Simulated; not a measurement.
# AlBH (doublet): correlated methods under varied settings at distance Al2–H3 = 5.429 Å

What do other methods and options give for AlBH (doublet) at this geometry, and how long do they take?

Method: the settings change from run to run; program: unnamed code, Gaussian basis.

22 further runs of the same task are left out: 4 for a known fault of the program, 13 that didn't finish, 5 set aside as unsound or not needed.

### Step 1. The system

The geometry derives from a PBE0/def2-TZVP stationary point (not a proven minimum). One bond is set to the value named and the two fragments are kept rigid.

3 atoms, charge 0, spin multiplicity 2.

Atoms are counted from 1 here; the program's logs count them from 0.

Bond lengths: B1–Al2 2.077 Å.

### Step 2. MP2 on UHF/6-31G

in.yaml

```yaml
crystal:
  periodic: [false, false, false]
  atoms:
    - {symbol: B, position_ang: [0.000000, -0.064315, 1.581796]}
    - {symbol: Al, position_ang: [0.000000, 0.171290, -0.481453]}
    - {symbol: H, position_ang: [0.000000, -3.895434, -4.078089]}
basis:
  gaussian: {orbitals: 6-31G}
magnetization: {spin_polarized: true, initial_magnetization: 1}
hamiltonian: {pseudopotentials: {relativity: scalar}}
correlation: {method: mp2, electrons: outside_noble_gas}
output: {forces: true}
```

Run with:

```bash
$ dft run in.yaml --threads 1 --pin off --events-out ev --progress --plain --max-ram 2393MiB
```

The program printed, shortened:

```text
Functional definition: HF
  name "HF"
  cite "Fock, Z. Phys. 61, 126 (1930) doi:10.1007/BF01340294"
  parent pbe
[...]
296 factors; integrals over basis functions are off by at most 1.6e-4 eV
[...]
mean field -7274.01210970 eV, -267.3150145291 hartree, gradient 2.8e-10 eV, S^2 2.149047; 20 other end points of the search recorded, 0 dependent functions left out
6 core orbitals not correlated: weight in the atoms' cores, before any rotation towards them, 1.000 or more for the frozen orbitals, at most 0.000 for the correlated occupied ones
reference -7274.01210970 eV, -267.3150145291 hartree; 4, 3 occupied and 14, 15 virtual orbitals, 296 factors
second order -1.16345864 eV of doubles, -0.00000000 eV of singles
[...]
Total energy: -7275.17556834 eV, -267.3577708456 hartree
Relativity: scalar
Atom 0 at     0.000000    -0.064315     1.581796 Å, force    -0.000000    -0.115303     1.008284 eV/Å
Atom 1 at     0.000000     0.171290    -0.481453 Å, force     0.000000     0.113988    -1.009531 eV/Å
Atom 2 at     0.000000    -3.895434    -4.078089 Å, force    -0.000000     0.001315     0.001248 eV/Å
Dipole moment:     0.000000     0.226732    -0.046627 e Å
```

Wall time 1.2 s (1 thread of Arm Neoverse V2, shared host).

From the report: ⟨S²⟩ of the determinant 2.149 (pure doublet: 0.75). The determinant is far from a pure spin state, so its energy mixes those of several spin states (harmless only where they are near-degenerate, as at dissociation).

### Step 3. NEVPT2(1,6)/def2-SVP

in.yaml

```yaml
crystal:
  periodic: [false, false, false]
  atoms:
    - {symbol: B, position_ang: [0.000000, -0.064315, 1.581796]}
    - {symbol: Al, position_ang: [0.000000, 0.171290, -0.481453]}
    - {symbol: H, position_ang: [0.000000, -3.895434, -4.078089]}
basis:
  gaussian: {orbitals: def2-SVP}
magnetization: {spin_polarized: false, initial_magnetization: 1}
correlation: {method: sc_nevpt2, electrons: all, active_space: {window: {electrons: 1, orbitals: 6}}}
```

Launched as before.

The program printed, shortened:

```text
Functional definition: HF
  name "HF"
  cite "Fock, Z. Phys. 61, 126 (1930) doi:10.1007/BF01340294"
  parent pbe
[...]
353 factors; integrals over basis functions are off by at most 1.2e-3 eV
[...]
mean field -7259.50363812 eV, -266.7818380327 hartree, gradient 7.1e-6 eV, S^2 0.750000; 13 other end points of the search recorded, 0 dependent functions left out
reference -7259.50363812 eV, -266.7818380327 hartree; 10, 9 occupied and 27, 28 virtual orbitals, 353 factors
state -7259.50363812 eV, -266.7818380327 hartree
state -7259.50363812 eV, -266.7818380327 hartree; corrected -7262.05565823 eV, -266.8756230417 hartree
WARN: 5 active orbitals are nearly empty or full. The corrections depend on them more than the energy does, and are more stable in an active space without them
Total energy: -7262.05565823 eV, -266.8756230417 hartree
```

It took 3 s on 1 thread of Arm Neoverse V2, shared host.

From the report: 4 determinants; active occupations 1.00, 0.00, 0.00, 0.00, 0.00, 0.00. The report marks this result as in doubt.

### Step 4. MRCISD+Q(relaxed)(7,7)/6-31G

in.yaml

```yaml
crystal:
  periodic: [false, false, false]
  atoms:
    - {symbol: B, position_ang: [0.000000, -0.064315, 1.581796]}
    - {symbol: Al, position_ang: [0.000000, 0.171290, -0.481453]}
    - {symbol: H, position_ang: [0.000000, -3.895434, -4.078089]}
basis:
  gaussian: {orbitals: 6-31G}
magnetization: {spin_polarized: false, initial_magnetization: 1}
hamiltonian: {pseudopotentials: {relativity: none}}
correlation: {method: fic_mrcisd_q_relaxed, electrons: valence, active_space: {window: {electrons: 7, orbitals: 7}}}
```

Same command.

The program printed, shortened:

```text
Functional definition: HF
  name "HF"
  cite "Fock, Z. Phys. 61, 126 (1930) doi:10.1007/BF01340294"
  parent pbe
[...]
296 factors; integrals over basis functions are off by at most 1.6e-4 eV
[...]
mean field -7261.32053053 eV, -266.8486075973 hartree, gradient 1.3e-6 eV, S^2 0.750000; 15 other end points of the search recorded, 0 dependent functions left out
reference -7261.32053053 eV, -266.8486075973 hartree; 10, 9 occupied and 14, 15 virtual orbitals, 296 factors
state -7263.83986273 eV, -266.9411913477 hartree
contracted CI cycle   1: correlation 0.00000000 eV, 0.0000000000 hartree, residual 5.53e0 eV
contracted CI cycle   2: correlation -1.03896590 eV, -0.0381812924 hartree, residual 1.95e0 eV
contracted CI cycle   3: correlation -1.18352801 eV, -0.0434938521 hartree, residual 9.41e-1 eV
contracted CI cycle   4: correlation -1.21365227 eV, -0.0446008983 hartree, residual 5.30e-1 eV
[...]
contracted CI cycle  19: correlation -1.35664402 eV, -0.0498557480 hartree, residual 6.63e-3 eV
contracted CI cycle  20: correlation -1.35664572 eV, -0.0498558107 hartree, residual 4.26e-3 eV
contracted CI cycle  21: correlation -1.35664647 eV, -0.0498558382 hartree, residual 2.53e-3 eV
contracted CI cycle  22: correlation -1.35664672 eV, -0.0498558476 hartree, residual 1.47e-3 eV
contracted CI cycle  23: correlation -1.35664680 eV, -0.0498558505 hartree, residual 8.04e-4 eV
state -7263.72950029 eV, -266.9371356030 hartree; corrected -7265.22311540 eV, -266.9920249458 hartree
state -7263.72950029 eV, -266.9371356030 hartree; corrected -7265.22311540 eV, -266.9920249458 hartree
the orbitals are reached from a further start. From the first start the search ends at -7263.83981582 eV, -266.9411896239 hartree
WARN: the results are in doubt because another end's mean lies 0.110 eV lower, and its corrected mean 0.073 eV higher
Total energy: -7265.22311540 eV, -266.9920249458 hartree
In doubt: another end's mean lies 0.110 eV lower, and its corrected mean 0.073 eV higher
```

It took 16 s on 1 thread of Arm Neoverse V2, shared host.

From the report: 600 determinants; active occupations 1.99, 1.88, 1.03, 0.99, 0.98, 0.07, 0.06. The program marks this result as in doubt; its last lines say why.

### Step 5. BCCD(T) on UHF/6-31G

in.yaml

```yaml
crystal:
  periodic: [false, false, false]
  atoms:
    - {symbol: B, position_ang: [0.000000, -0.064315, 1.581796]}
    - {symbol: Al, position_ang: [0.000000, 0.171290, -0.481453]}
    - {symbol: H, position_ang: [0.000000, -3.895434, -4.078089]}
basis:
  gaussian: {orbitals: 6-31G}
magnetization: {spin_polarized: true, initial_magnetization: 1}
correlation: {method: bccd_t, electrons: outside_noble_gas}
```

Same command.

The program printed, shortened:

```text
Functional definition: HF
  name "HF"
  cite "Fock, Z. Phys. 61, 126 (1930) doi:10.1007/BF01340294"
  parent pbe
[...]
296 factors; integrals over basis functions are off by at most 1.6e-4 eV
[...]
mean field -7263.04226554 eV, -266.9118801916 hartree, gradient 2.3e-10 eV, S^2 2.154100; 27 other end points of the search recorded, 0 dependent functions left out
determinant -7263.04226554 eV, -266.9118801916 hartree, with singles and doubles -7265.04660909 eV, -266.9855384586 hartree
determinant -7263.04167563 eV, -266.9118585129 hartree, with singles and doubles -7265.04639575 eV, -266.9855306186 hartree
determinant -7262.93636951 eV, -266.9079885845 hartree, with singles and doubles -7265.02460796 eV, -266.9847299321 hartree
determinant -7262.64644538 eV, -266.8973340693 hartree, with singles and doubles -7264.73042313 eV, -266.9739188388 hartree
[...]
determinant -7262.47050317 eV, -266.8908683120 hartree, with singles and doubles -7264.80140985 eV, -266.9765275529 hartree
determinant -7262.35163504 eV, -266.8864999891 hartree, with singles and doubles -7265.09277951 eV, -266.9872351901 hartree
6 core orbitals not correlated: weight in the atoms' cores, before any rotation towards them, 1.000 or more for the frozen orbitals, at most 0.000 for the correlated occupied ones
reference -7263.04226554 eV, -266.9118801916 hartree; 4, 3 occupied and 14, 15 virtual orbitals, 296 factors
second order -1.16117423 eV of doubles, -0.00000000 eV of singles
cycle   1  -2.39649549 eV  change   -3.0e-1 eV  update   2.3e-1
[...]
cycle  51  -2.11483168 eV  change   -1.2e-7 eV  update   2.4e-6
perturbative correction -0.17581106 eV, -0.0064609374 hartree
WARN: the results are in doubt because among natural orbitals full CI differs from the method by -0.085 eV
Total energy: -7265.33290828 eV, -266.9960597599 hartree
In doubt: among natural orbitals full CI differs from the method by -0.085 eV
```

It took 5.5 s on 1 thread of Arm Neoverse V2, shared host.

From the report: ⟨S²⟩ of the determinant 2.154 (pure doublet: 0.75); correlation -2.2906 eV; largest double amplitude 0.16. The determinant is far from a pure spin state, so its energy mixes those of several spin states (harmless only where they are near-degenerate, as at dissociation). Mind the lines of doubt at the end of the log.

### Step 6. BCCD on UHF/6-31G

Edit in.yaml of step 5 so:

```diff
@@ -9,2 +9,2 @@
 magnetization: {spin_polarized: true, initial_magnetization: 1}
-correlation: {method: bccd_t, electrons: outside_noble_gas}
+correlation: {method: bccd, electrons: outside_noble_gas}
```

Same command.

The program printed, shortened:

```text
Functional definition: HF
  name "HF"
  cite "Fock, Z. Phys. 61, 126 (1930) doi:10.1007/BF01340294"
  parent pbe
[...]
296 factors; integrals over basis functions are off by at most 1.6e-4 eV
[...]
mean field -7263.04226554 eV, -266.9118801916 hartree, gradient 2.3e-10 eV, S^2 2.154100; 27 other end points of the search recorded, 0 dependent functions left out
determinant -7263.04226554 eV, -266.9118801916 hartree, with singles and doubles -7265.04660909 eV, -266.9855384586 hartree
determinant -7263.04167563 eV, -266.9118585129 hartree, with singles and doubles -7265.04639575 eV, -266.9855306186 hartree
determinant -7262.93636951 eV, -266.9079885845 hartree, with singles and doubles -7265.02460796 eV, -266.9847299321 hartree
determinant -7262.64644538 eV, -266.8973340693 hartree, with singles and doubles -7264.73042313 eV, -266.9739188388 hartree
[...]
determinant -7262.47153932 eV, -266.8909063902 hartree, with singles and doubles -7264.80181692 eV, -266.9765425124 hartree
determinant -7262.47050317 eV, -266.8908683120 hartree, with singles and doubles -7264.80140985 eV, -266.9765275529 hartree
determinant -7262.35163504 eV, -266.8864999891 hartree, with singles and doubles -7265.09277951 eV, -266.9872351901 hartree
6 core orbitals not correlated: weight in the atoms' cores, before any rotation towards them, 1.000 or more for the frozen orbitals, at most 0.000 for the correlated occupied ones
reference -7263.04226554 eV, -266.9118801916 hartree; 4, 3 occupied and 14, 15 virtual orbitals, 296 factors
second order -1.16117423 eV of doubles, -0.00000000 eV of singles
cycle   1  -2.39649549 eV  change   -3.0e-1 eV  update   2.3e-1
[...]
cycle  51  -2.11483168 eV  change   -1.2e-7 eV  update   2.4e-6
WARN: the results are in doubt because among natural orbitals full CI differs from the method by -0.167 eV
Total energy: -7265.15709722 eV, -266.9895988225 hartree
In doubt: among natural orbitals full CI differs from the method by -0.167 eV
```

It took 5 s on 1 thread of Arm Neoverse V2, shared host.

From the report: ⟨S²⟩ of the determinant 2.154 (pure doublet: 0.75); correlation -2.1148 eV; largest double amplitude 0.16. The determinant is far from a pure spin state, so its energy mixes those of several spin states (harmless only where they are near-degenerate, as at dissociation). Mind the lines of doubt at the end of the log.

### Step 7. CCSD(T)/6-31G

Edit in.yaml of step 6 so:

```diff
@@ -9,2 +9,4 @@
 magnetization: {spin_polarized: true, initial_magnetization: 1}
-correlation: {method: bccd, electrons: outside_noble_gas}
+hamiltonian: {xc: {name: B3LYP}}
+correlation: {method: ccsd_t, electrons: all}
+accuracy: high
```

Same command.

The program printed, shortened:

```text
Functional definition: B3LYP
  name "B3LYP"
  cite "Stephens, Devlin, Chabalowski & Frisch, J. Phys. Chem. 98, 11623 (1994) doi:10.1021/j100096a001"
  cite "Becke, Phys. Rev. A 38, 3098 (1988) doi:10.1103/PhysRevA.38.3098"
  cite "Lee, Yang & Parr, Phys. Rev. B 37, 785 (1988) doi:10.1103/PhysRevB.37.785"
  cite "Vosko, Wilk & Nusair, Can. J. Phys. 58, 1200 (1980) doi:10.1139/p80-159"
[...]
509 factors; integrals over basis functions are off by at most 3.2e-9 eV
[...]
mean field -7281.24178030 eV, -267.5807000230 hartree, gradient 5.7e-8 eV, S^2 1.820498; 18 other end points of the search recorded, 0 dependent functions left out
reference -7262.21536034 eV, -266.8814919862 hartree; 10, 9 occupied and 14, 15 virtual orbitals, 509 factors
second order -2.35867127 eV of doubles, -0.23824541 eV of singles
cycle   1  -2.76369987 eV  change   -1.7e-1 eV  update   9.5e-2
[...]
cycle  51  -3.06033531 eV  change   5.7e-10 eV  update   2.1e-9
perturbative correction -0.17895468 eV, -0.0065764631 hartree
Total energy: -7265.45465033 eV, -267.0005336975 hartree
```

Run time: 60 s. Hardware: 1 thread of Arm Neoverse V2, shared host.

From the report: ⟨S²⟩ of the determinant 1.820 (pure doublet: 0.75); correlation -3.2393 eV; T1 0.017; largest double amplitude 0.17. The determinant is far from a pure spin state, so its energy mixes those of several spin states (harmless only where they are near-degenerate, as at dissociation). The orbitals are Kohn-Sham ones, so correlation energy and T1 don't compare with those on Hartree-Fock orbitals.

### Step 8. All runs side by side

Where basis and cores are those of an earlier FCI/6-31G run (-7265.4191 eV), and the state is the same kind, the miss against it is given. † marks a result that the program doubts.

| level | correlated | functions | energy (eV) | from FCI (meV) | time |
| --- | --- | --- | --- | --- | --- |
| MP2 on UHF/6-31G (relativity set) | outside noble gas | 24 | -7275.1756 |  | 1.2 s |
| NEVPT2(1,6)/def2-SVP † | all | 37 | -7262.0557 |  | 3 s |
| MRCISD+Q(relaxed)(7,7)/6-31G † | valence | 24 | -7265.2231 |  | 16 s |
| BCCD(T) on UHF/6-31G † | outside noble gas | 24 | -7265.3329 | 86.2 | 5.5 s |
| BCCD on UHF/6-31G † | outside noble gas | 24 | -7265.1571 | 262.0 | 5 s |
| CCSD(T)/6-31G (on B3LYP orbitals) | all | 24 | -7265.4547 |  | 60 s |

### Step 9. Summary of results

| quantity | value |
| --- | --- |
| runs | 6 |
| quickest | MP2 on UHF/6-31G (relativity set), 1.2 s |
| slowest | CCSD(T)/6-31G (on B3LYP orbitals), 60 s |

Total energies in different bases, with other cores or another treatment of relativity can't be set against each other. CCSD(T)/6-31G (on B3LYP orbitals) took 48 times as long as MP2 on UHF/6-31G (relativity set); the jobs differ in more than the method. Among the correlated runs with a miss given, it spans +86 to +262 meV.
